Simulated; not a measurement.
# HgH2: a short trajectory

What does HgH2 do in its first 8 fs with a Nosé-Hoover thermostat, with the temperature set to 500 K?

Computed with an electronic-structure code, Gaussian basis. Level: r2SCAN/def2-SVP with D4 dispersion.

**1. The geometry**

The structure was relaxed beforehand with r2SCAN-D4 in a triple-zeta def2 set. Hg takes the def2 core potential; no spin-orbit term is included.

3 atoms, charge 0, spin multiplicity 1.

Atoms are counted from 1 here; the program's logs count them from 0.

Bond lengths: Hg1–H2 1.646 Å, Hg1–H3 1.646 Å. Angles: H2–Hg1–H3 180.0°.

**2. The run**

in.yaml reads:

```yaml
crystal:
  periodic: [false, false, false]
  atoms:
    - {symbol: Hg, position_ang: [-0.000152, -0.000086, -0.000019]}
    - {symbol: H, position_ang: [-0.018475, -0.022898, 1.645840]}
    - {symbol: H, position_ang: [0.018628, 0.022985, -1.645822]}
basis:
  gaussian: {orbitals: def2-SVP}
hamiltonian: {xc: {name: r2SCAN}, dispersion: d4}
md: {timestep: 0.5 fs, n_steps: 15, ensemble: nvt_nose_hoover, temperature: 500, initial_velocities: maxwell_boltzmann, seed: 58}
scf: {omitted_lower_state_checks: [starts]}
```

The run is started by

```sh
$ dft run in.yaml --threads 4 --pin off --events-out ev --progress --plain --max-ram 3916MiB
```

The log of the run:

```text
Functional definition: r2SCAN
  name "r2SCAN"
  cite "Furness, Kaplan, Ning, Perdew & Sun, J. Phys. Chem. Lett. 11, 8208 (2020) doi:10.1021/acs.jpclett.0c02405"
  cite "Furness, Kaplan, Ning, Perdew & Sun, J. Phys. Chem. Lett. 11, 9248 (2020) doi:10.1021/acs.jpclett.0c03077"
  parent r2scan
  parameter k0 = 0.174
  parameter k1 = 0.065
  parameter a1 = 4.9479
  exchange = r2scan_x(k0 = k0, k1 = k1, a1 = a1)
  correlation = r2scan_c
these checks for a lower state are left out or cut short: starts
429 factors; their error is unknown
mean field evaluation 1: about -4209.1099 eV, gradient 1.8e1 eV
mean field evaluation 2: about -4209.0739 eV, gradient 2.0e1 eV
mean field evaluation 4: about -4209.9294 eV, gradient 4.1e-2 eV
mean field evaluation 8: about -4209.9063 eV, gradient 8.9e-4 eV
mean field -4209.90630337 eV, -154.7112030720 hartree, gradient 7.4e-6 eV, S^2 0.000000; 0 other end points of the search recorded, 0 dependent functions left out
the calculation of the forces begins
reference -4209.90631307 eV, -154.7112034285 hartree; 11, 11 occupied and 31, 31 virtual orbitals, 429 factors
md step     0: t =     0.00 fs  T =   500.0 K  F+E_penalty+E_count = -4209.91192318 eV  E_kin = 0.064630 eV  conserved = -4209.84729318 eV  (20 SCF iters)
these checks for a lower state are left out or cut short: starts, cluster_reference, orbital_swaps, neighbouring_geometries, increment
429 factors; their error is unknown
mean field evaluation 16: about -4209.9071 eV, gradient 1.8e-1 eV
mean field -4209.90714509 eV, -154.7112340046 hartree, gradient 1.0e-5 eV, S^2 0.000000; 0 other end points of the search recorded, 0 dependent functions left out
the calculation of the forces begins
reference -4209.90715478 eV, -154.7112343608 hartree; 11, 11 occupied and 31, 31 virtual orbitals, 429 factors
md step     1: t =     0.50 fs  T =   506.5 K  F+E_penalty+E_count = -4209.91275649 eV  E_kin = 0.065473 eV  conserved = -4209.84728315 eV  (26 SCF iters)
these checks for a lower state are left out or cut short: starts, cluster_reference, orbital_swaps, neighbouring_geometries, increment
429 factors; their error is unknown
mean field -4209.90394664 eV, -154.7111164636 hartree, gradient 9.9e-6 eV, S^2 0.000000; 0 other end points of the search recorded, 0 dependent functions left out
the calculation of the forces begins
reference -4209.90395632 eV, -154.7111168195 hartree; 11, 11 occupied and 31, 31 virtual orbitals, 429 factors
md step     2: t =     1.00 fs  T =   482.1 K  F+E_penalty+E_count = -4209.90954967 eV  E_kin = 0.062310 eV  conserved = -4209.84723926 eV  (26 SCF iters)
these checks for a lower state are left out or cut short: starts, cluster_reference, orbital_swaps, neighbouring_geometries, increment
429 factors; their error is unknown
mean field evaluation 32: about -4209.8973 eV, gradient 1.7e-1 eV
mean field -4209.89733076 eV, -154.7108733347 hartree, gradient 9.4e-6 eV, S^2 0.000000; 0 other end points of the search recorded, 0 dependent functions left out
the calculation of the forces begins
reference -4209.89734044 eV, -154.7108736903 hartree; 11, 11 occupied and 31, 31 virtual orbitals, 429 factors
md step     3: t =     1.50 fs  T =   431.3 K  F+E_penalty+E_count = -4209.90292579 eV  E_kin = 0.055754 eV  conserved = -4209.84717194 eV  (26 SCF iters)
these checks for a lower state are left out or cut short: starts, cluster_reference, orbital_swaps, neighbouring_geometries, increment
429 factors; their error is unknown
mean field -4209.88830587 eV, -154.7105416759 hartree, gradient 9.2e-6 eV, S^2 0.000000; 0 other end points of the search recorded, 0 dependent functions left out
the calculation of the forces begins
reference -4209.88831554 eV, -154.7105420313 hartree; 11, 11 occupied and 31, 31 virtual orbitals, 429 factors
md step     4: t =     2.00 fs  T =   362.1 K  F+E_penalty+E_count = -4209.89389352 eV  E_kin = 0.046801 eV  conserved = -4209.84709256 eV  (26 SCF iters)
these checks for a lower state are left out or cut short: starts, cluster_reference, orbital_swaps, neighbouring_geometries, increment
429 factors; their error is unknown
mean field -4209.87808906 eV, -154.7101662152 hartree, gradient 9.1e-6 eV, S^2 0.000000; 0 other end points of the search recorded, 0 dependent functions left out
the calculation of the forces begins
reference -4209.87809873 eV, -154.7101665704 hartree; 11, 11 occupied and 31, 31 virtual orbitals, 429 factors
md step     5: t =     2.50 fs  T =   283.6 K  F+E_penalty+E_count = -4209.88367022 eV  E_kin = 0.036660 eV  conserved = -4209.84701161 eV  (26 SCF iters)
these checks for a lower state are left out or cut short: starts, cluster_reference, orbital_swaps, neighbouring_geometries, increment
429 factors; their error is unknown
mean field -4209.86793942 eV, -154.7097932225 hartree, gradient 9.1e-6 eV, S^2 0.000000; 0 other end points of the search recorded, 0 dependent functions left out
the calculation of the forces begins
reference -4209.86794907 eV, -154.7097935775 hartree; 11, 11 occupied and 31, 31 virtual orbitals, 429 factors
md step     6: t =     3.00 fs  T =   205.6 K  F+E_penalty+E_count = -4209.87351517 eV  E_kin = 0.026580 eV  conserved = -4209.84693769 eV  (28 SCF iters)
these checks for a lower state are left out or cut short: starts, cluster_reference, orbital_swaps, neighbouring_geometries, increment
429 factors; their error is unknown
mean field evaluation 64: about -4209.8590 eV, gradient 1.7e-1 eV
mean field -4209.85901776 eV, -154.7094653578 hartree, gradient 9.1e-6 eV, S^2 0.000000; 0 other end points of the search recorded, 0 dependent functions left out
the calculation of the forces begins
reference -4209.85902741 eV, -154.7094657125 hartree; 11, 11 occupied and 31, 31 virtual orbitals, 429 factors
md step     7: t =     3.50 fs  T =   137.1 K  F+E_penalty+E_count = -4209.86458934 eV  E_kin = 0.017716 eV  conserved = -4209.84687731 eV  (27 SCF iters)
these checks for a lower state are left out or cut short: starts, cluster_reference, orbital_swaps, neighbouring_geometries, increment
429 factors; their error is unknown
mean field -4209.85227918 eV, -154.7092177195 hartree, gradient 9.1e-6 eV, S^2 0.000000; 0 other end points of the search recorded, 0 dependent functions left out
the calculation of the forces begins
reference -4209.85228883 eV, -154.7092180742 hartree; 11, 11 occupied and 31, 31 virtual orbitals, 429 factors
md step     8: t =     4.00 fs  T =    85.2 K  F+E_penalty+E_count = -4209.85784795 eV  E_kin = 0.011019 eV  conserved = -4209.84683491 eV  (27 SCF iters)
these checks for a lower state are left out or cut short: starts, cluster_reference, orbital_swaps, neighbouring_geometries, increment
429 factors; their error is unknown
mean field -4209.84839770 eV, -154.7090750778 hartree, gradient 9.2e-6 eV, S^2 0.000000; 0 other end points of the search recorded, 0 dependent functions left out
the calculation of the forces begins
reference -4209.84840735 eV, -154.7090754324 hartree; 11, 11 occupied and 31, 31 virtual orbitals, 429 factors
md step     9: t =     4.50 fs  T =    55.4 K  F+E_penalty+E_count = -4209.85396509 eV  E_kin = 0.007159 eV  conserved = -4209.84681319 eV  (28 SCF iters)
these checks for a lower state are left out or cut short: starts, cluster_reference, orbital_swaps, neighbouring_geometries, increment
429 factors; their error is unknown
mean field -4209.84771977 eV, -154.7090501643 hartree, gradient 9.2e-6 eV, S^2 0.000000; 0 other end points of the search recorded, 0 dependent functions left out
the calculation of the forces begins
reference -4209.84772942 eV, -154.7090505188 hartree; 11, 11 occupied and 31, 31 virtual orbitals, 429 factors
md step    10: t =     5.00 fs  T =    50.2 K  F+E_penalty+E_count = -4209.85328725 eV  E_kin = 0.006483 eV  conserved = -4209.84681337 eV  (26 SCF iters)
these checks for a lower state are left out or cut short: starts, cluster_reference, orbital_swaps, neighbouring_geometries, increment
429 factors; their error is unknown
mean field evaluation 96: about -4209.8502 eV, gradient 1.7e-1 eV
mean field -4209.85024285 eV, -154.7091428859 hartree, gradient 9.2e-6 eV, S^2 0.000000; 0 other end points of the search recorded, 0 dependent functions left out
the calculation of the forces begins
reference -4209.85025250 eV, -154.7091432404 hartree; 11, 11 occupied and 31, 31 virtual orbitals, 429 factors
md step    11: t =     5.50 fs  T =    69.5 K  F+E_penalty+E_count = -4209.85581189 eV  E_kin = 0.008987 eV  conserved = -4209.84683536 eV  (27 SCF iters)
these checks for a lower state are left out or cut short: starts, cluster_reference, orbital_swaps, neighbouring_geometries, increment
429 factors; their error is unknown
mean field -4209.85561689 eV, -154.7093403779 hartree, gradient 9.2e-6 eV, S^2 0.000000; 0 other end points of the search recorded, 0 dependent functions left out
the calculation of the forces begins
reference -4209.85562654 eV, -154.7093407326 hartree; 11, 11 occupied and 31, 31 virtual orbitals, 429 factors
md step    12: t =     6.00 fs  T =   110.8 K  F+E_penalty+E_count = -4209.86118891 eV  E_kin = 0.014325 eV  conserved = -4209.84687776 eV  (27 SCF iters)
these checks for a lower state are left out or cut short: starts, cluster_reference, orbital_swaps, neighbouring_geometries, increment
429 factors; their error is unknown
mean field -4209.86316862 eV, -154.7096178989 hartree, gradient 9.3e-6 eV, S^2 0.000000; 0 other end points of the search recorded, 0 dependent functions left out
the calculation of the forces begins
reference -4209.86317827 eV, -154.7096182536 hartree; 11, 11 occupied and 31, 31 virtual orbitals, 429 factors
md step    13: t =     6.50 fs  T =   168.9 K  F+E_penalty+E_count = -4209.86874496 eV  E_kin = 0.021827 eV  conserved = -4209.84693768 eV  (26 SCF iters)
these checks for a lower state are left out or cut short: starts, cluster_reference, orbital_swaps, neighbouring_geometries, increment
429 factors; their error is unknown
mean field -4209.87195100 eV, -154.7099406457 hartree, gradient 9.4e-6 eV, S^2 0.000000; 0 other end points of the search recorded, 0 dependent functions left out
the calculation of the forces begins
reference -4209.87196066 eV, -154.7099410006 hartree; 11, 11 occupied and 31, 31 virtual orbitals, 429 factors
md step    14: t =     7.00 fs  T =   236.4 K  F+E_penalty+E_count = -4209.87753290 eV  E_kin = 0.030551 eV  conserved = -4209.84701051 eV  (26 SCF iters)
these checks for a lower state are left out or cut short: starts, cluster_reference, orbital_swaps, neighbouring_geometries, increment
429 factors; their error is unknown
mean field evaluation 128: about -4209.8808 eV, gradient 1.7e-1 eV
mean field -4209.88082127 eV, -154.7102666220 hartree, gradient 9.5e-6 eV, S^2 0.000000; 0 other end points of the search recorded, 0 dependent functions left out
the calculation of the forces begins
reference -4209.88083093 eV, -154.7102669771 hartree; 11, 11 occupied and 31, 31 virtual orbitals, 429 factors
these checks for a lower state are left out or cut short: starts
429 factors; their error is unknown
mean field -4209.88082127 eV, -154.7102666220 hartree, gradient 9.5e-6 eV, S^2 0.000000; 0 other end points of the search recorded, 0 dependent functions left out
the calculation of the forces begins
reference -4209.88083093 eV, -154.7102669771 hartree; 11, 11 occupied and 31, 31 virtual orbitals, 429 factors
md step    15: t =     7.50 fs  T =   304.5 K  F+E_penalty+E_count = -4209.88640978 eV  E_kin = 0.039363 eV  conserved = -4209.84708961 eV  (27 SCF iters)
Total energy: -4209.88641944 eV, -154.7104723510 hartree
Atom 0 at     0.000394     0.000225    -0.000070 Å, force    -0.280121    -0.160059     0.138443 eV/Å
Atom 1 at    -0.073110    -0.054262     1.692236 Å, force     0.147175     0.087651    -0.544398 eV/Å
Atom 2 at    -0.035490    -0.007462    -1.682088 Å, force     0.132946     0.072407     0.405956 eV/Å
Dipole moment:     0.016041     0.009149    -0.005697 e Å
Checks for a lower state left out: starts
```

Run time: 13 s. Hardware: 4 threads of Intel Xeon at 2.50GHz, shared host.

**3. Frames and traces**

Step by step, with energies from the first frame:

```tsv
time (fs)	T (K)	potential (meV)	conserved (meV)	Hg1–H2 (Å)
0.0	500	0.0	0.00	1.646
0.5	507	-0.8	0.01	1.659
1.0	482	2.4	0.05	1.672
1.5	431	9.0	0.12	1.684
2.0	362	18.0	0.20	1.695
2.5	284	28.3	0.28	1.705
3.0	206	38.4	0.36	1.713
3.5	137	47.3	0.42	1.719
4.0	85	54.1	0.46	1.723
4.5	55	58.0	0.48	1.726
5.0	50	58.6	0.48	1.726
5.5	70	56.1	0.46	1.723
6.0	111	50.7	0.41	1.719
6.5	169	43.2	0.36	1.713
7.0	236	34.4	0.28	1.705
7.5	305	25.5	0.20	1.695
```

Positions (Å) and forces (eV/Å) at 7.5 fs:

```xyz
3

Hg    0.000    0.000    0.000   -0.280   -0.160    0.138
H    -0.073   -0.054    1.692    0.147    0.088   -0.544
H    -0.035   -0.007   -1.682    0.133    0.072    0.406
```

**4. Outcome**

| quantity | value |
| --- | --- |
| length | 15 steps of 0.5 fs |
| temperature, first and last frame | 500, 305 K |
| temperature, second half | mean 135 K, from 50 to 305 K |
| swing of the potential | 59 meV |
| largest change of the conserved energy | 0.48 meV |
| range of Hg1–H2 | 1.646 to 1.726 Å |

The temperature starts at 500 K and ranges from 50 to 507 K; in so small a system it swings widely. The conserved energy moves by 0.48 meV, 0.8 % of the potential's swing, so the step is short enough for this stretch. Hg1–H2 swings most, by 0.08 Å; no bond breaks. A run of 8 fs gives no averages.
